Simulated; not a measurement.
# The chlorine atom (doublet): density functionals in aug-cc-pVTZ, part 2 of 2

Gaussian basis; aug-cc-pVTZ, all electrons in the functionals, frozen cores in the correlation of double hybrids and RPA.

## (15) wB97M-V (unrestricted)

Contents of in.yaml:

```yaml
crystal:
  periodic: [false, false, false]
  atoms:
    - {symbol: Cl, position_ang: [0.000000, 0.000000, 0.000000]}
basis:
  gaussian: {orbitals: aug-cc-pVTZ}
magnetization: {spin_polarized: true, initial_magnetization: 1}
hamiltonian: {xc: {name: wB97M-V}}
output: {orbitals: {seedname: orbitals}}
```

Started as:

```
$ dft run in.yaml --threads 1 --pin off --events-out ev --progress --plain --max-ram 2393MiB
```

Standard output:

```text
Functional definition: wB97M-V
  name "wB97M-V"
  cite "Mardirossian & Head-Gordon, J. Chem. Phys. 144, 214110 (2016) doi:10.1063/1.4952647"
  cite "Becke, J. Chem. Phys. 107, 8554 (1997) doi:10.1063/1.475007"
  cite "Vydrov & Van Voorhis, J. Chem. Phys. 133, 244103 (2010) doi:10.1063/1.3521275"
  # Of w^i u^j: cxij and so on, Table III.
  parameter omega = 0.3/bohr
  parameter cx = 0.15
  parameter cx01 = 1.007
  parameter cx10 = 0.259
  parameter css00 = 0.443
  parameter css04 = -1.437
  parameter css10 = -4.535
  parameter css20 = -3.390
  parameter css43 = 4.278
  parameter cos00 = 1.000
  parameter cos10 = 1.358
  parameter cos20 = 2.924
  parameter cos21 = -8.812
  parameter cos60 = -1.390
  parameter cos61 = 9.142
  parameter b = 6.0
  parameter c = 0.01
  gx(w, u) = 1 - cx + cx01*u + cx10*w
  gss(w, u) = css00 + css04*u^4 + css10*w + css20*w^2 + css43*w^4*u^3
  gos(w, u) = cos00 + cos10*w + (cos20 + cos21*u)*w^2 + (cos60 + cos61*u)*w^6
  exchange = spin_sum(e_x_unif_sr(omega)*gx(b97_w, b97_u_x)) + cx*exact_x_sr(omega) + exact_x_lr(omega)
  correlation = spin_sum(e_c_pw_mod_same_spin*gss(b97_w, b97_u_same))
      + integral(e_c_pw_mod_opposite_spin*gos(b97_w_opposite, b97_u_opposite)) + vv10(b, c)
353 factors; their error is unknown
71 factors; integrals over basis functions are off by at most 5.0e-5 eV
mean field evaluation 1: about -12520.8175 eV, gradient 3.7e0 eV
mean field evaluation 2: about -12520.8846 eV, gradient 6.3e-1 eV
mean field evaluation 4: about -12520.8881 eV, gradient 5.5e-2 eV
mean field evaluation 8: about -12520.8935 eV, gradient 9.1e-4 eV
mean field -12520.89349603 eV, -460.1343490128 hartree, gradient 1.2e-5 eV, S^2 0.752171; 0 other end points of the search recorded, 0 dependent functions left out
reference -12520.89354159 eV, -460.1343506869 hartree; 9, 8 occupied and 41, 42 virtual orbitals, 353 factors
Total energy: -12520.89354159 eV, -460.1343506869 hartree
```

Wall time 1.4 s (1 thread of Arm Neoverse V1, shared host).

From the report: ⟨S²⟩ of the determinant 0.752 (pure doublet: 0.75).

## (16) HSE06 (unrestricted)

in.yaml, as its differences from that of step 15:

```diff
@@ -7,3 +7,2 @@
 magnetization: {spin_polarized: true, initial_magnetization: 1}
-hamiltonian: {xc: {name: wB97M-V}}
-output: {orbitals: {seedname: orbitals}}
+hamiltonian: {xc: {name: HSE06}}
```

The command is unchanged.

Standard output:

```text
Functional definition: HSE06
  name "HSE06"
  cite "Heyd, Scuseria & Ernzerhof, J. Chem. Phys. 118, 8207 (2003) doi:10.1063/1.1564060"
  cite "Krukau, Vydrov, Izmaylov & Scuseria, J. Chem. Phys. 125, 224106 (2006) doi:10.1063/1.2404663"
  cite "Heyd & Scuseria, J. Chem. Phys. 120, 7274 (2004) doi:10.1063/1.1668634"
  cite "Ernzerhof & Perdew, J. Chem. Phys. 109, 3313 (1998) doi:10.1063/1.476928"
  cite "Perdew, Burke & Ernzerhof, Phys. Rev. Lett. 77, 3865 (1996) doi:10.1103/PhysRevLett.77.3865"
  parent pbe
  parameter a = 0.25
  parameter omega = 0.11/bohr
  # The whole range is PBE's own exchange, as in plane waves. The composition of these papers is wPBEh.
  exchange = pbe_x - a*pbe_x_sr(omega) + a*exact_x_sr(omega)
  correlation = pbe_c
376 factors; their error is unknown
14 factors; integrals over basis functions are off by at most 2.6e-4 eV
mean field evaluation 1: about -12517.0458 eV, gradient 4.6e0 eV
mean field evaluation 2: about -12517.1542 eV, gradient 1.4e0 eV
mean field evaluation 4: about -12517.1639 eV, gradient 7.4e-2 eV
mean field evaluation 8: about -12517.1809 eV, gradient 8.0e-4 eV
mean field -12517.18090092 eV, -459.9979136590 hartree, gradient 7.9e-6 eV, S^2 0.754230; 0 other end points of the search recorded, 0 dependent functions left out
reference -12517.18093695 eV, -459.9979149828 hartree; 9, 8 occupied and 41, 42 virtual orbitals, 376 factors
Total energy: -12517.18093695 eV, -459.9979149828 hartree
```

Wall time 0.57 s (1 thread of Arm Neoverse V1, shared host).

From the report: ⟨S²⟩ of the determinant 0.754 (pure doublet: 0.75).

## (17) B2PLYP (unrestricted)

in.yaml, as its differences from that of step 16:

```diff
@@ -7,2 +7,3 @@
 magnetization: {spin_polarized: true, initial_magnetization: 1}
-hamiltonian: {xc: {name: HSE06}}
+hamiltonian: {xc: {name: B2PLYP}}
+correlation: {electrons: outside_noble_gas}
```

Launched as before.

Standard output:

```text
Functional definition: B2PLYP
  name "B2PLYP"
  cite "Grimme, J. Chem. Phys. 124, 034108 (2006) doi:10.1063/1.2148954"
  cite "Becke, Phys. Rev. A 38, 3098 (1988) doi:10.1103/PhysRevA.38.3098"
  cite "Lee, Yang & Parr, Phys. Rev. B 37, 785 (1988) doi:10.1103/PhysRevB.37.785"
  parameter a = 0.53
  parameter c = 0.27
  exchange = (1 - a)*b88_x + a*exact_x
  correlation = (1 - c)*lyp_c + c*(mp2_os + mp2_ss)
281 factors; integrals over basis functions are off by at most 1.5e-4 eV
mean field evaluation 1: about -12516.5410 eV, gradient 4.5e0 eV
mean field evaluation 2: about -12516.5426 eV, gradient 4.5e0 eV
mean field evaluation 4: about -12516.6632 eV, gradient 1.9e-1 eV
mean field evaluation 8: about -12516.6653 eV, gradient 1.2e-2 eV
mean field evaluation 16: about -12516.6653 eV, gradient 3.0e-6 eV
mean field -12516.66530784 eV, -459.9789659627 hartree, gradient 3.0e-6 eV, S^2 0.755420; 0 other end points of the search recorded, 0 dependent functions left out
5 core orbitals not correlated: weight in the atoms' cores, before any rotation towards them, 1.000 or more for the frozen orbitals, at most 0.000 for the correlated occupied ones
reference -12516.66541649 eV, -459.9789699555 hartree; 4, 3 occupied and 41, 42 virtual orbitals, 281 factors
second order -5.32536146 eV of doubles, -0.00000000 eV of singles
Total energy: -12518.10326409 eV, -460.0318098800 hartree
```

Run time: 0.72 s. Hardware: 1 thread of Arm Neoverse V1, shared host.

From the report: ⟨S²⟩ of the determinant 0.755 (pure doublet: 0.75).

## (18) PBE-QIDH (unrestricted)

in.yaml, as its differences from that of step 17:

```diff
@@ -7,3 +7,3 @@
 magnetization: {spin_polarized: true, initial_magnetization: 1}
-hamiltonian: {xc: {name: B2PLYP}}
+hamiltonian: {xc: {name: PBE-QIDH}}
 correlation: {electrons: outside_noble_gas}
```

The command is unchanged.

Standard output:

```text
Functional definition: PBE-QIDH
  name "PBE-QIDH"
  cite "Brémond, Sancho-García, Pérez-Jiménez & Adamo, J. Chem. Phys. 141, 031101 (2014) doi:10.1063/1.4890314"
  cite "Perdew, Burke & Ernzerhof, Phys. Rev. Lett. 77, 3865 (1996) doi:10.1103/PhysRevLett.77.3865"
  parameter a = 3^(-1/3)
  parameter c = 1/3
  exchange = (1 - a)*pbe_x + a*exact_x
  correlation = (1 - c)*pbe_c + c*(mp2_os + mp2_ss)
281 factors; integrals over basis functions are off by at most 1.5e-4 eV
mean field evaluation 1: about -12513.3709 eV, gradient 4.9e0 eV
mean field evaluation 2: about -12513.3725 eV, gradient 4.9e0 eV
mean field evaluation 4: about -12513.5266 eV, gradient 3.1e-1 eV
mean field evaluation 8: about -12513.5285 eV, gradient 1.9e-2 eV
mean field evaluation 16: about -12513.5285 eV, gradient 5.9e-6 eV
mean field -12513.52852932 eV, -459.8636914784 hartree, gradient 5.9e-6 eV, S^2 0.757054; 0 other end points of the search recorded, 0 dependent functions left out
5 core orbitals not correlated: weight in the atoms' cores, before any rotation towards them, 1.000 or more for the frozen orbitals, at most 0.000 for the correlated occupied ones
reference -12513.52853898 eV, -459.8636918333 hartree; 4, 3 occupied and 41, 42 virtual orbitals, 281 factors
second order -4.94487066 eV of doubles, -0.00000000 eV of singles
Total energy: -12515.17682920 eV, -459.9242653816 hartree
```

Wall time 0.72 s (1 thread of Arm Neoverse V1, shared host).

From the report: ⟨S²⟩ of the determinant 0.757 (pure doublet: 0.75).

## (19) RPA-PBE

Contents of in.yaml:

```yaml
crystal:
  periodic: [false, false, false]
  atoms:
    - {symbol: Cl, position_ang: [0.000000, 0.000000, 0.000000]}
basis:
  gaussian: {orbitals: aug-cc-pVTZ}
magnetization: {spin_polarized: true, initial_magnetization: 1}
hamiltonian: {xc: {name: PBE}}
correlation: {method: rpa, electrons: outside_noble_gas}
```

The command is unchanged.

Standard output:

```text
Functional definition: PBE
  name "PBE"
  cite "Perdew, Burke & Ernzerhof, Phys. Rev. Lett. 77, 3865 (1996) doi:10.1103/PhysRevLett.77.3865"
  parent pbe
  parameter kappa = 0.804
  parameter beta = 0.06672455060314922
  exchange = pbe_x(kappa = kappa, mu = beta*pi^2/3)
  correlation = pbe_c(beta = beta)
281 factors; integrals over basis functions are off by at most 1.5e-4 eV
mean field evaluation 1: about -12516.1860 eV, gradient 4.9e0 eV
mean field evaluation 2: about -12516.1860 eV, gradient 4.9e0 eV
mean field evaluation 4: about -12516.3166 eV, gradient 9.6e-1 eV
mean field evaluation 8: about -12516.3201 eV, gradient 6.2e-4 eV
mean field evaluation 16: about -12516.0256 eV, gradient 7.2e0 eV
mean field evaluation 32: about -12516.3197 eV, gradient 1.9e-1 eV
mean field -12516.32007796 eV, -459.9662789986 hartree, gradient 1.2e-6 eV, S^2 0.753134; 5 other end points of the search recorded, 0 dependent functions left out
5 core orbitals not correlated: weight in the atoms' cores, before any rotation towards them, 1.000 or more for the frozen orbitals, at most 0.000 for the correlated occupied ones
reference -12503.03406298 eV, -459.4780269538 hartree; 4, 3 occupied and 41, 42 virtual orbitals, 281 factors
Total energy: -12511.12527251 eV, -459.7753734196 hartree
```

It took 1.3 s on 1 thread of Arm Neoverse V1, shared host.

From the report: ⟨S²⟩ of the determinant 0.753 (pure doublet: 0.75).

## (20) Side by side

```
functional  energy (eV)   ⟨S²⟩    time
     SPW92  -12480.5659  0.752  0.42 s
       PBE  -12516.3201  0.753  0.78 s
      BLYP  -12521.5435  0.753  0.96 s
    revPBE  -12519.2540  0.753  0.81 s
    r2SCAN  -12520.6207  0.756   1.8 s
    B97M-V  -12518.1797  0.754   2.3 s
      PBE0  -12517.3941  0.754  0.45 s
     B3LYP  -12522.0085  0.753  0.57 s
   r2SCANh  -12520.6206  0.756   1.1 s
   r2SCAN0  -12520.6228  0.756   1.1 s
     BHLYP  -12521.7262  0.755  0.48 s
 CAM-B3LYP  -12521.9876  0.753  0.57 s
   wB97X-V  -12519.6224  0.753   1.2 s
   wB97M-V  -12520.8935  0.752   1.4 s
     HSE06  -12517.1809  0.754  0.57 s
    B2PLYP  -12518.1033  0.755  0.72 s
  PBE-QIDH  -12515.1768  0.757  0.72 s
   RPA-PBE  -12511.1253  0.753   1.3 s
```

Orbital levels of the runs that wrote orbitals: PBE HOMO -8.14, LUMO -7.74 eV; PBE0 HOMO -9.61, LUMO -6.27 eV; wB97M-V HOMO -11.95, LUMO -4.08 eV.

## (21) Summary of results

What follows sums up all 2 parts.

| quantity | value |
| --- | --- |
| spread of total energies | 41.4 eV |
| quickest, slowest | SPW92 0.42 s, B97M-V 2.3 s |

Total energies of different functionals can't be ranked; only differences within one functional count. These atomic energies are the zero for atomisation energies at the same level.
